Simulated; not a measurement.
# CHMg (doublet): wave-function methods side by side at angle C1–Mg2–H3 = 108.9°, 6-31G, part 2 of 3

Gaussian basis; 6-31G, core rule «outside noble gas», up to 6 orbitals frozen.

## Step 10: CCSDTQ on UHF

in.yaml

```yaml
crystal:
  periodic: [false, false, false]
  atoms:
    - {symbol: C, position_ang: [0.800210, 0.000000, 1.194336]}
    - {symbol: Mg, position_ang: [-0.418967, 0.000000, -0.511736]}
    - {symbol: H, position_ang: [0.567409, 0.000000, -1.892035]}
basis:
  gaussian: {orbitals: 6-31G}
magnetization: {spin_polarized: true, initial_magnetization: 1}
correlation: {method: ccsdtq, electrons: outside_noble_gas}
```

The run is started by

```bash
$ dft run in.yaml --threads 1 --pin off --events-out ev --progress --plain --max-ram 2393MiB
```

Standard output:

```text
Functional definition: HF
  name "HF"
  cite "Fock, Z. Phys. 61, 126 (1930) doi:10.1007/BF01340294"
  parent pbe
  exchange = exact_x
  correlation = 0
516 factors; integrals over basis functions are off by at most 9.4e-8 eV
mean field evaluation 1: about -6469.8716 eV, gradient 5.8e0 eV
mean field evaluation 2: about -6469.8977 eV, gradient 5.9e0 eV
mean field evaluation 4: about -6470.5753 eV, gradient 9.6e-1 eV
mean field evaluation 8: about -6470.5519 eV, gradient 3.9e-1 eV
mean field evaluation 16: about -6471.2686 eV, gradient 5.4e-6 eV
mean field evaluation 32: about -6470.5123 eV, gradient 8.6e-1 eV
mean field evaluation 64: about -6470.6064 eV, gradient 1.6e0 eV
mean field evaluation 96: about -6470.9239 eV, gradient 1.8e-6 eV
mean field evaluation 128: about -6470.7110 eV, gradient 5.1e-2 eV
mean field evaluation 160: about -6470.9846 eV, gradient 1.7e0 eV
mean field evaluation 192: about -6471.1030 eV, gradient 3.4e-1 eV
mean field evaluation 224: about -6470.9236 eV, gradient 5.7e-2 eV
mean field evaluation 256: about -6470.2745 eV, gradient 5.8e-1 eV
mean field evaluation 288: about -6470.6648 eV, gradient 1.5e0 eV
mean field evaluation 320: about -6471.0633 eV, gradient 1.9e-1 eV
mean field evaluation 352: about -6469.9639 eV, gradient 4.5e0 eV
mean field evaluation 384: about -6465.4626 eV, gradient 3.9e0 eV
mean field evaluation 416: about -6469.6467 eV, gradient 6.5e-1 eV
mean field evaluation 448: about -6464.4838 eV, gradient 4.4e0 eV
mean field evaluation 480: about -6469.7207 eV, gradient 4.7e-1 eV
mean field evaluation 512: about -6468.4213 eV, gradient 1.3e0 eV
mean field evaluation 544: about -6467.5854 eV, gradient 3.0e0 eV
mean field evaluation 576: about -6468.3052 eV, gradient 1.7e0 eV
mean field evaluation 608: about -6468.5604 eV, gradient 6.1e-1 eV
mean field evaluation 640: about -6468.5630 eV, gradient 1.0e0 eV
mean field evaluation 672: about -6468.5066 eV, gradient 1.7e0 eV
mean field evaluation 704: about -6470.9518 eV, gradient 9.7e-2 eV
mean field evaluation 736: about -6470.9048 eV, gradient 1.2e-1 eV
mean field evaluation 768: about -6470.0944 eV, gradient 2.7e0 eV
mean field evaluation 800: about -6469.5345 eV, gradient 2.6e0 eV
mean field evaluation 832: about -6469.4704 eV, gradient 2.0e-2 eV
mean field evaluation 864: about -6470.2536 eV, gradient 2.5e0 eV
mean field evaluation 896: about -6470.5503 eV, gradient 4.9e-1 eV
mean field evaluation 928: about -6469.7282 eV, gradient 9.4e-2 eV
mean field -6471.26856139 eV, -237.8147332477 hartree, gradient 2.9e-6 eV, S^2 1.649729; 24 other end points of the search recorded, 0 dependent functions left out
determinant -6471.26856139 eV, -237.8147332477 hartree, with singles and doubles -6473.53914778 eV, -237.8981757586 hartree
determinant -6471.11319475 eV, -237.8090236289 hartree, with singles and doubles -6473.45602974 eV, -237.8951212270 hartree
determinant -6471.08876998 eV, -237.8081260353 hartree, with singles and doubles -6473.44798607 eV, -237.8948256276 hartree
determinant -6470.95193013 eV, -237.8030972636 hartree, with singles and doubles -6473.39707778 eV, -237.8929547822 hartree
determinant -6470.92391472 eV, -237.8020677161 hartree, with singles and doubles -6473.41112007 eV, -237.8934708268 hartree
determinant -6470.89806824 eV, -237.8011178754 hartree, with singles and doubles -6473.38824665 eV, -237.8926302442 hartree
determinant -6470.71102718 eV, -237.7942442435 hartree, with singles and doubles -6473.05239477 eV, -237.8802879154 hartree
determinant -6470.69358903 eV, -237.7936034032 hartree, with singles and doubles -6473.19362350 eV, -237.8854779753 hartree
determinant -6469.76130107 eV, -237.7593424526 hartree, with singles and doubles -6472.32374591 eV, -237.8535105637 hartree
determinant -6468.62662630 eV, -237.7176439239 hartree, with singles and doubles -6471.07907634 eV, -237.8077698007 hartree
determinant -6471.26856139 eV, -237.8147332477 hartree, with singles and doubles -6473.81209277 eV, -237.9082063018 hartree
determinant -6471.11319475 eV, -237.8090236289 hartree, with singles and doubles -6473.83546928 eV, -237.9090653729 hartree
determinant -6471.08876998 eV, -237.8081260353 hartree, with singles and doubles -6473.83749036 eV, -237.9091396459 hartree
determinant -6470.95193013 eV, -237.8030972636 hartree, with singles and doubles -6473.76352513 eV, -237.9064214741 hartree
determinant -6470.92391472 eV, -237.8020677161 hartree, with singles and doubles -6473.82613235 eV, -237.9087222468 hartree
determinant -6470.89806824 eV, -237.8011178754 hartree, with singles and doubles -6473.81850139 eV, -237.9084418144 hartree
determinant -6470.71102718 eV, -237.7942442435 hartree, with singles and doubles -6473.09560601 eV, -237.8818758990 hartree
determinant -6470.69358903 eV, -237.7936034032 hartree, with singles and doubles -6473.22485315 eV, -237.8866256440 hartree
determinant -6469.76130107 eV, -237.7593424526 hartree, with singles and doubles -6472.34466563 eV, -237.8542793492 hartree
determinant -6468.62662630 eV, -237.7176439239 hartree, with no singles and doubles
6 core orbitals not correlated: weight in the atoms' cores, before any rotation towards them, 1.000 or more for the frozen orbitals, at most 0.000 for the correlated occupied ones
reference -6471.26856139 eV, -237.8147332477 hartree; 4, 3 occupied and 14, 15 virtual orbitals, 516 factors
second order -1.45692204 eV of doubles, -0.00000000 eV of singles
cycle   1  -1.83147788 eV  change   -3.7e-1 eV  update   7.5e-2
cycle   2  -2.13572212 eV  change   -3.0e-1 eV  update   4.9e-2
cycle   3  -2.24019886 eV  change   -1.0e-1 eV  update   3.5e-2
cycle   4  -2.29459853 eV  change   -5.4e-2 eV  update   2.9e-2
cycle   5  -2.31976862 eV  change   -2.5e-2 eV  update   2.7e-2
cycle   6  -2.34749950 eV  change   -2.8e-2 eV  update   2.7e-2
cycle   7  -2.36613348 eV  change   -1.9e-2 eV  update   2.7e-2
cycle   8  -2.35064327 eV  change    1.5e-2 eV  update   2.7e-2
cycle   9  -2.26069183 eV  change    9.0e-2 eV  update   2.7e-2
cycle  10  -2.18687762 eV  change    7.4e-2 eV  update   2.5e-2
cycle  11  -2.17463122 eV  change    1.2e-2 eV  update   2.3e-2
cycle  12  -2.11247930 eV  change    6.2e-2 eV  update   2.0e-2
cycle  13  -2.15436027 eV  change   -4.2e-2 eV  update   1.7e-2
cycle  14  -2.06820004 eV  change    8.6e-2 eV  update   1.5e-2
cycle  15  -2.11114939 eV  change   -4.3e-2 eV  update   1.4e-2
cycle  16  -2.11528702 eV  change   -4.1e-3 eV  update   1.0e-2
cycle  17  -2.11843022 eV  change   -3.1e-3 eV  update   8.4e-3
cycle  18  -2.12234167 eV  change   -3.9e-3 eV  update   6.7e-3
cycle  19  -2.11071899 eV  change    1.2e-2 eV  update   5.8e-3
cycle  20  -2.10145421 eV  change    9.3e-3 eV  update   3.6e-3
cycle  21  -2.10169238 eV  change   -2.4e-4 eV  update   2.7e-3
cycle  22  -2.10100924 eV  change    6.8e-4 eV  update   2.1e-3
cycle  23  -2.10085646 eV  change    1.5e-4 eV  update   1.6e-3
cycle  24  -2.10244029 eV  change   -1.6e-3 eV  update   1.1e-3
cycle  25  -2.10277592 eV  change   -3.4e-4 eV  update   8.8e-4
cycle  26  -2.10295211 eV  change   -1.8e-4 eV  update   7.2e-4
cycle  27  -2.10263223 eV  change    3.2e-4 eV  update   5.1e-4
cycle  28  -2.10231294 eV  change    3.2e-4 eV  update   4.0e-4
cycle  29  -2.10226286 eV  change    5.0e-5 eV  update   3.7e-4
cycle  30  -2.10226538 eV  change   -2.5e-6 eV  update   2.7e-4
cycle  31  -2.10223194 eV  change    3.3e-5 eV  update   2.5e-4
cycle  32  -2.10219924 eV  change    3.3e-5 eV  update   2.4e-4
cycle  33  -2.10219524 eV  change    4.0e-6 eV  update   2.2e-4
cycle  34  -2.10227245 eV  change   -7.7e-5 eV  update   2.2e-4
cycle  35  -2.10226422 eV  change    8.2e-6 eV  update   2.2e-4
cycle  36  -2.10225241 eV  change    1.2e-5 eV  update   2.2e-4
cycle  37  -2.10230310 eV  change   -5.1e-5 eV  update   2.2e-4
cycle  38  -2.10219138 eV  change    1.1e-4 eV  update   2.2e-4
cycle  39  -2.10197176 eV  change    2.2e-4 eV  update   2.3e-4
cycle  40  -2.10165731 eV  change    3.1e-4 eV  update   2.1e-4
cycle  41  -2.10147955 eV  change    1.8e-4 eV  update   1.9e-4
cycle  42  -2.10127407 eV  change    2.1e-4 eV  update   1.5e-4
cycle  43  -2.10123521 eV  change    3.9e-5 eV  update   1.1e-4
cycle  44  -2.10118938 eV  change    4.6e-5 eV  update   7.9e-5
cycle  45  -2.10114964 eV  change    4.0e-5 eV  update   5.2e-5
cycle  46  -2.10111698 eV  change    3.3e-5 eV  update   4.2e-5
cycle  47  -2.10103760 eV  change    7.9e-5 eV  update   3.5e-5
cycle  48  -2.10100983 eV  change    2.8e-5 eV  update   2.2e-5
cycle  49  -2.10098517 eV  change    2.5e-5 eV  update   1.9e-5
cycle  50  -2.10095983 eV  change    2.5e-5 eV  update   1.5e-5
cycle  51  -2.10094710 eV  change    1.3e-5 eV  update   1.3e-5
cycle  52  -2.10093948 eV  change    7.6e-6 eV  update   1.1e-5
cycle  53  -2.10093593 eV  change    3.6e-6 eV  update   6.7e-6
cycle  54  -2.10093413 eV  change    1.8e-6 eV  update   5.4e-6
cycle  55  -2.10093312 eV  change    1.0e-6 eV  update   4.7e-6
cycle  56  -2.10093280 eV  change    3.2e-7 eV  update   3.7e-6
cycle  57  -2.10093184 eV  change    9.6e-7 eV  update   3.1e-6
cycle  58  -2.10093075 eV  change    1.1e-6 eV  update   2.7e-6
cycle  59  -2.10093002 eV  change    7.3e-7 eV  update   2.3e-6
cycle  60  -2.10092996 eV  change    5.4e-8 eV  update   2.0e-6
cycle  61  -2.10092977 eV  change    1.9e-7 eV  update   2.0e-6
cycle   1  -2.10093008 eV  update   2.0e-6
cycle   2  -2.10092975 eV  change    3.3e-7 eV  update   2.0e-6
cycle   3  -2.10092716 eV  change    2.6e-6 eV  update   2.0e-6
cycle   4  -2.10092405 eV  change    3.1e-6 eV  update   1.9e-6
cycle   5  -2.10092118 eV  change    2.9e-6 eV  update   1.8e-6
cycle   6  -2.10091796 eV  change    3.2e-6 eV  update   1.5e-6
cycle   7  -2.10091592 eV  change    2.0e-6 eV  update   1.2e-6
cycle   8  -2.10091497 eV  change    9.5e-7 eV  update   9.7e-7
cycle   9  -2.10091411 eV  change    8.6e-7 eV  update   8.3e-7
cycle  10  -2.10091364 eV  change    4.7e-7 eV  update   6.6e-7
cycle  11  -2.10091344 eV  change    2.0e-7 eV  update   5.2e-7
cycle  12  -2.10091341 eV  change    3.3e-8 eV  update   4.4e-7
cycle  13  -2.10091337 eV  change    3.7e-8 eV  update   3.9e-7
cycle  14  -2.10091340 eV  change   -3.0e-8 eV  update   3.5e-7
cycle  15  -2.10091349 eV  change   -8.2e-8 eV  update   2.8e-7
cycle  16  -2.10091356 eV  change   -7.1e-8 eV  update   2.2e-7
cycle  17  -2.10091360 eV  change   -4.4e-8 eV  update   2.0e-7
cycle  18  -2.10091364 eV  change   -3.6e-8 eV  update   1.8e-7
cycle  19  -2.10091365 eV  change   -1.1e-8 eV  update   1.8e-7
cycle  20  -2.10091364 eV  change    1.1e-8 eV  update   1.7e-7
cycle  21  -2.10091360 eV  change    3.5e-8 eV  update   1.7e-7
cycle  22  -2.10091357 eV  change    2.7e-8 eV  update   1.7e-7
cycle  23  -2.10091352 eV  change    5.3e-8 eV  update   1.7e-7
cycle  24  -2.10091345 eV  change    6.9e-8 eV  update   1.7e-7
cycle  25  -2.10091343 eV  change    2.5e-8 eV  update   1.6e-7
cycle  26  -2.10091339 eV  change    3.4e-8 eV  update   1.6e-7
cycle  27  -2.10091338 eV  change    9.9e-9 eV  update   1.5e-7
cycle  28  -2.10091338 eV  change    4.8e-9 eV  update   1.5e-7
cycle  29  -2.10091339 eV  change   -1.0e-8 eV  update   1.5e-7
cycle  30  -2.10091330 eV  change    8.9e-8 eV  update   1.5e-7
cycle  31  -2.10091316 eV  change    1.4e-7 eV  update   1.5e-7
cycle  32  -2.10091299 eV  change    1.6e-7 eV  update   1.4e-7
cycle  33  -2.10091285 eV  change    1.5e-7 eV  update   1.4e-7
cycle  34  -2.10091273 eV  change    1.1e-7 eV  update   1.3e-7
cycle  35  -2.10091267 eV  change    6.2e-8 eV  update   1.3e-7
cycle  36  -2.10091255 eV  change    1.2e-7 eV  update   1.2e-7
cycle  37  -2.10091249 eV  change    6.1e-8 eV  update   1.1e-7
cycle  38  -2.10091246 eV  change    3.1e-8 eV  update   9.9e-8
the amplitudes ended above the screening CCSD energy; trying again from the screening CCSD amplitudes
cycle   1  -2.54352934 eV  change    2.0e-6 eV  update   7.8e-2
cycle   2  -2.59552405 eV  change   -5.2e-2 eV  update   4.2e-2
cycle   3  -2.61064288 eV  change   -1.5e-2 eV  update   3.3e-2
cycle   4  -2.55191562 eV  change    5.9e-2 eV  update   3.1e-2
cycle   5  -2.60745977 eV  change   -5.6e-2 eV  update   3.7e-2
cycle   6  -2.70766535 eV  change   -1.0e-1 eV  update   3.4e-2
cycle   7  -2.75162195 eV  change   -4.4e-2 eV  update   3.1e-2
cycle   8  -2.81514133 eV  change   -6.4e-2 eV  update   2.9e-2
cycle   9  -2.92904681 eV  change   -1.1e-1 eV  update   2.5e-2
cycle  10  -3.00238272 eV  change   -7.3e-2 eV  update   1.8e-2
cycle  11  -3.06725115 eV  change   -6.5e-2 eV  update   1.2e-2
cycle  12  -3.07931673 eV  change   -1.2e-2 eV  update   7.3e-3
cycle  13  -3.10227219 eV  change   -2.3e-2 eV  update   5.0e-3
cycle  14  -3.11706662 eV  change   -1.5e-2 eV  update   3.6e-3
cycle  15  -3.09761016 eV  change    1.9e-2 eV  update   2.7e-3
cycle  16  -3.10409978 eV  change   -6.5e-3 eV  update   2.3e-3
cycle  17  -3.10603293 eV  change   -1.9e-3 eV  update   1.5e-3
cycle  18  -3.10711219 eV  change   -1.1e-3 eV  update   1.0e-3
cycle  19  -3.10813914 eV  change   -1.0e-3 eV  update   7.2e-4
cycle  20  -3.10968543 eV  change   -1.5e-3 eV  update   5.0e-4
cycle  21  -3.10925921 eV  change    4.3e-4 eV  update   3.9e-4
cycle  22  -3.10937922 eV  change   -1.2e-4 eV  update   3.2e-4
cycle  23  -3.10919783 eV  change    1.8e-4 eV  update   2.0e-4
cycle  24  -3.10916990 eV  change    2.8e-5 eV  update   1.4e-4
cycle  25  -3.10918540 eV  change   -1.6e-5 eV  update   8.9e-5
cycle  26  -3.10929786 eV  change   -1.1e-4 eV  update   5.5e-5
cycle  27  -3.10934948 eV  change   -5.2e-5 eV  update   4.0e-5
cycle  28  -3.10935277 eV  change   -3.3e-6 eV  update   3.1e-5
cycle  29  -3.10931473 eV  change    3.8e-5 eV  update   2.0e-5
cycle  30  -3.10929776 eV  change    1.7e-5 eV  update   1.5e-5
cycle  31  -3.10929949 eV  change   -1.7e-6 eV  update   1.1e-5
cycle  32  -3.10930905 eV  change   -9.6e-6 eV  update   8.1e-6
cycle  33  -3.10931724 eV  change   -8.2e-6 eV  update   5.6e-6
cycle  34  -3.10932025 eV  change   -3.0e-6 eV  update   4.4e-6
cycle  35  -3.10932044 eV  change   -1.9e-7 eV  update   3.1e-6
cycle  36  -3.10931758 eV  change    2.9e-6 eV  update   2.6e-6
cycle  37  -3.10931559 eV  change    2.0e-6 eV  update   2.0e-6
cycle  38  -3.10931586 eV  change   -2.7e-7 eV  update   1.5e-6
cycle  39  -3.10931628 eV  change   -4.1e-7 eV  update   1.1e-6
cycle  40  -3.10931717 eV  change   -8.9e-7 eV  update   7.9e-7
cycle  41  -3.10931728 eV  change   -1.1e-7 eV  update   5.6e-7
cycle  42  -3.10931749 eV  change   -2.1e-7 eV  update   4.8e-7
cycle  43  -3.10931793 eV  change   -4.4e-7 eV  update   4.0e-7
cycle  44  -3.10931815 eV  change   -2.2e-7 eV  update   3.2e-7
cycle  45  -3.10931814 eV  change    3.9e-9 eV  update   2.5e-7
cycle  46  -3.10931806 eV  change    8.2e-8 eV  update   2.0e-7
cycle  47  -3.10931812 eV  change   -5.8e-8 eV  update   2.1e-7
cycle  48  -3.10931813 eV  change   -1.3e-8 eV  update   1.7e-7
cycle  49  -3.10931815 eV  change   -2.2e-8 eV  update   1.9e-7
cycle  50  -3.10931816 eV  change   -5.8e-9 eV  update   1.7e-7
WARN: the amplitudes ended 0.443 eV above the screening CCSD of this reference; a lower solution may exist
Total energy: -6473.36947385 eV, -237.8919403565 hartree
```

It took 82 s on 1 thread of Arm Neoverse V2, shared host.

From the report: ⟨S²⟩ of the determinant 1.650 (pure doublet: 0.75); correlation -2.1009 eV; T1 0.221; largest double amplitude 0.14. The determinant of CCSDTQ (⟨S²⟩ 1.65) is far from a pure spin state, so its energy mixes those of several spin states; high orders of coupled cluster remove much of that, low ones don't. 

(Part 2 of 3 ends here.)
